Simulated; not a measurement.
System: rock-salt AgBr. Method: r²SCAN-D4 (PAW).

Run with plane-wave cutoff 560 eV, 10×10×10 k mesh, Fermi–Dirac smearing 0.01 eV, no spin polarisation, scalar-relativistic PAW data made under PBE.

Pressure at four volumes; x = ln(V/23.783 Å³). One pressure is withheld.

```json
[
 {"V (Å³/atom)": "22.356", "x": "-0.0619", "P (GPa)": "3.50"},
 {"V (Å³/atom)": "23.783", "x": "0.0000", "P (GPa)": "-0.01"},
 {"V (Å³/atom)": "24.734", "x": "0.0392", "P (GPa)": "-1.71"},
 {"V (Å³/atom)": "25.210", "x": "0.0583", "P (GPa)": "?"}
]
```

Q: Pass a parabola P(x) through the three rows shown, estimate the bulk modulus and its pressure derivative near zero pressure, and predict the withheld pressure.

A: Slopes between the rows: (-0.01 − (3.50))/(0.0000 − (-0.0619)) = -56.70 and (-1.71 − (-0.01))/(0.0392 − (0.0000)) = -43.37 GPa. Their difference over the span 0.1011 is c = 13.33/0.1011 = 131.8 GPa, so P(x) = 3.50 + (-56.70)(x − (-0.0619)) + 131.8 (x − (-0.0619))(x − (0.0000)). At the middle row B = −dP/dx = −[-56.70 + 131.8 × 0.0619] = 48.5 GPa, and B′ = dB/dP = 2c/B = 5.4. At x = 0.0583 the parabola gives -2.39 GPa; the run gives -2.41 GPa. The Birch–Murnaghan fit to the energies at all volumes has B0 = 48.1 GPa and B′ = 5.2.

Measured, for comparison: bulk modulus 43.8 GPa (195 K, no zero-point or thermal correction; as tabulated in Jochym and Parlinski (2001), arXiv:1301.6254). Computed (rounded) less measured: bulk modulus +10 %. A static lattice is as a rule a little smaller and stiffer than an uncorrected measurement, which narrows the difference in the bulk modulus and would widen misses of the other sign.

The program is a quantum-chemistry and plane-wave code.
